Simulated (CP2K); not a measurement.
# C2H4O (SMILES C1CO1): B3LYP/6-31G(d) (spherical functions)

We compute the energy of C2H4O. 

Program for the calculation: CP2K 2026.2.

**What was measured.**

From NIST CCCBDB, for the gas: dipole moment 1.89 D.

The results are compared with them further down.

## (1) The structure to begin with

C2H4O: 7 atoms, total charge 0, spin state singlet. As SMILES, `C1CO1`. The coordinates come from a PBE0-D4/def2-TZVP relaxation.

Bond lengths: C1–C2 1.458 Å, C1–O3 1.416 Å, C2–O3 1.416 Å, C1–H4 1.087 Å, C1–H5 1.087 Å, C2–H6 1.087 Å, C2–H7 1.087 Å. Some angles: C1–C2–O3 59.0°, C2–C1–O3 59.0°, C1–O3–C2 62.0°, C1–C2–H6 119.5°, C1–C2–H7 119.5°, O3–C2–H6 115.3°, O3–C2–H7 115.3°, C2–C1–H4 119.5°, C2–C1–H5 119.5°, O3–C1–H4 115.3°.

## (2) A single-point energy at B3LYP/6-31G(d) (spherical functions)

Contents of calc.inp:

```
&FORCE_EVAL
   METHOD Quickstep
   &DFT
      BASIS_SET_FILE_NAME ./6_31gs.basis
      POTENTIAL_FILE_NAME POTENTIAL
      CHARGE 0
      MULTIPLICITY 1
      &QS
         METHOD GAPW
         EPS_DEFAULT 1.0E-10
      &END QS
      &MGRID
         CUTOFF 280
         REL_CUTOFF 50
         NGRIDS 4
      &END MGRID
      &POISSON
         PERIODIC NONE
         POISSON_SOLVER WAVELET
      &END POISSON
      &SCF
         SCF_GUESS ATOMIC
         EPS_SCF 1.0E-07
         MAX_SCF 150
         ADDED_MOS 10
         &DIAGONALIZATION
            ALGORITHM STANDARD
         &END DIAGONALIZATION
         &MIXING
            METHOD DIRECT_P_MIXING
            ALPHA 0.4
         &END MIXING
      &END SCF
      &XC
         &XC_FUNCTIONAL
            &HYB_GGA_XC_B3LYP
            &END HYB_GGA_XC_B3LYP
         &END XC_FUNCTIONAL
         &HF
            FRACTION 0.2
            &SCREENING
               EPS_SCHWARZ 1.0E-10
               SCREEN_ON_INITIAL_P F
            &END SCREENING
            &INTERACTION_POTENTIAL
               POTENTIAL_TYPE COULOMB
            &END INTERACTION_POTENTIAL
            &MEMORY
               MAX_MEMORY 1050
            &END MEMORY
         &END HF
      &END XC
      &PRINT
         &MOMENTS
            PERIODIC F
            REFERENCE COM
            MAX_MOMENT 1
         &END MOMENTS
         &MO ON
            ENERGIES T
            OCCUPATION_NUMBERS T
            NDIGITS 6
            &EACH
               QS_SCF 0
            &END EACH
            ADD_LAST NUMERIC
         &END MO
         &LOWDIN ON
         &END LOWDIN
         &HIRSHFELD OFF
         &END HIRSHFELD
         &MO_MOLDEN ON
            NDIGITS 8
         &END MO_MOLDEN
      &END PRINT
   &END DFT
   &SUBSYS
      &CELL
         ABC [angstrom] 12.9 12.9 12.9
         PERIODIC NONE
      &END CELL
      &COORD
         UNIT bohr
         C     -1.1423394    -0.5157063    -0.5739098
         C      1.2283220     0.3102930     0.5612487
         O     -0.6423179     2.0798326    -0.1630834
         H     -1.1701184    -1.1049229    -2.5414927
         H     -2.6047985    -1.3286664     0.6177515
         H      1.5061117     0.1035570     2.5860902
         H      2.9407918     0.3273006    -0.5731539
      &END COORD
      &TOPOLOGY
         &CENTER_COORDINATES
         &END CENTER_COORDINATES
      &END TOPOLOGY
      &KIND C
         BASIS_SET 6-31Gs
         POTENTIAL ALL
         LEBEDEV_GRID 194
         RADIAL_GRID 100
      &END KIND
      &KIND O
         BASIS_SET 6-31Gs
         POTENTIAL ALL
         LEBEDEV_GRID 194
         RADIAL_GRID 100
      &END KIND
      &KIND H
         BASIS_SET 6-31Gs
         POTENTIAL ALL
         LEBEDEV_GRID 194
         RADIAL_GRID 100
      &END KIND
   &END SUBSYS
&END FORCE_EVAL
&GLOBAL
   PROJECT_NAME calc
   RUN_TYPE ENERGY
   PRINT_LEVEL MEDIUM
&END GLOBAL
```

Command:

```console
$ OMP_NUM_THREADS=1 cp2k.psmp -i calc.inp > calc.out 2>&1
```

Standard output:

```text
CP2K| version string:                                       CP2K version 2026.2
[...]
 GLOBAL| Method name                                                        CP2K
[...]
 GLOBAL| Run type                                                         ENERGY
[...]
 DFT| Spin restricted Kohn-Sham (RKS) calculation                            RKS
 DFT| Multiplicity                                                             1
[...]
 DFT| Charge                                                                   0
[...]
 FUNCTIONAL| HYB_GGA_XC_B3LYP:
[...]
 QS| Method:                                                                GAPW
[...]
 QS| Density cutoff [a.u.]:                                                140.0
[...]
 QS| Relative density cutoff [a.u.]:                                        25.0
[...]
                             - Atoms:                                          7
[...]
                             - Spherical basis functions:                     50
[...]
 Number of electrons:                                                         24
[...]
     1 P_Mix/Diag. 0.40E+00    4.2     0.48566129      -154.4004042599 -1.54E+02
[...]
    15 DIIS/Diag.  0.80E-07    2.6     0.00000003      -153.7823372314 -2.70E-12
  *** SCF run converged in    15 steps ***
[...]
  Overlap energy of the core charge distribution:               0.00000411055235
  Self energy of the core charge distribution:               -136.77750930144853
  Core Hamiltonian energy:                                    -18.92551112975762
  Hartree energy:                                              46.65885612755979
  Exchange-correlation energy:                                 -7.19588487674843
  Hartree-Fock Exchange energy:                                -4.00450492154328
[...]
                     Mulliken Population Analysis
 #  Atom  Element  Kind  Atomic population                           Net charge
       1     C        1          6.085447                             -0.085447
       2     C        1          6.085443                             -0.085443
       3     O        2          8.427260                             -0.427260
       4     H        3          0.850447                              0.149553
       5     H        3          0.850465                              0.149535
       6     H        3          0.850470                              0.149530
       7     H        3          0.850467                              0.149533
 # Total charge                             24.000000                  0.000000
[...]
  Dipole moment [Debye]
    X=  0.5690492E+00 Y= -0.1812377E+01 Z=  0.1300825E+00  Total=      1.9040612
 ENERGY| Total FORCE_EVAL ( QS ) energy [hartree]           -153.782337231386748
[...]
```

Wall time 43 s (1 thread of Arm Neoverse V1, shared host); peak memory 0.95 GiB.

## (3) Summary of results

Level: B3LYP/6-31G* (spherical functions).

| quantity | value |
| --- | --- |
| total energy | -153.78234 Eh |
| dipole moment | 1.90 D |
| HOMO energy | -7.26 eV |
| LUMO energy | 2.90 eV |
| HOMO–LUMO gap | 10.16 eV |

Experiment gives 1.89 D for the dipole moment (NIST CCCBDB), so the computed value is 0.01 D (0.7 %) too high.
